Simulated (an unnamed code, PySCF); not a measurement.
## Zinc-blende AlN (metastable phase), band gap

Reference value: 5.34 eV (measured, temperature not stated, no zero-point or thermal correction; as tabulated in Deguchi et al. (2016), arXiv:1512.06930).

| level (code) | value (eV) | cell (Å³/atom) |
|---|---|---|
| LDA (unnamed code) | 3.24 (indirect) | 10.50 |
| PBE (unnamed code) | 3.32 (indirect) | 10.50 |
| r²SCAN+rVV10 (unnamed code) | 3.90 (indirect) | 10.39 |
| dielectric-dependent PBEsol hybrid (unnamed code) | 4.90 (indirect) | 10.49 |
| G0W0@PBE (PySCF) | (withheld) | 10.50 |

### Question
Complete the blanks.

### Answer

- G0W0@PBE (PySCF), value (eV): 5.02 ± 0.2

Differences against the reference: LDA -2.10 eV, PBE -2.02 eV, r²SCAN+rVV10 -1.44 eV, dielectric-dependent PBEsol hybrid -0.44 eV, G0W0@PBE -0.32 eV.

Once the reference is moved by up to 0.37 eV (a margin picked here for doubts on the reference and the settings, and for temperature and zero-point motion) and values within 0.03 eV count as equal, the nearest can be G0W0@PBE (-0.32 eV) or dielectric-dependent PBEsol hybrid (-0.44 eV). Among them LDA (-2.10 eV) misses by most. Within 1 eV: dielectric-dependent PBEsol hybrid, G0W0@PBE.

Density-functional gaps are differences of (generalised) Kohn–Sham levels of a static lattice; semilocal ones lie below quasiparticle gaps as a rule. Measured gaps hold zero-point and thermal shifts unless a correction is named.  The dielectric-dependent PBEsol hybrid took an exact-exchange fraction of 0.215 (1/ε∞ as computed). A ± on a computed value is a rough bar: the spread of its extrapolation, a floor set from checks against published values, or a statistical error. Values are at the measured cell; r²SCAN+rVV10 at the level's own equilibrium cell; dielectric-dependent PBEsol hybrid at the PBEsol cell. Cutoffs and k meshes differ between the levels. The unnamed code's density-functional and Hartree–Fock values are scalar-relativistic unless marked +SOC, with PAW data made under PBE.

Differences are worked out from the printed values.

The unnamed code is a first-principles code.
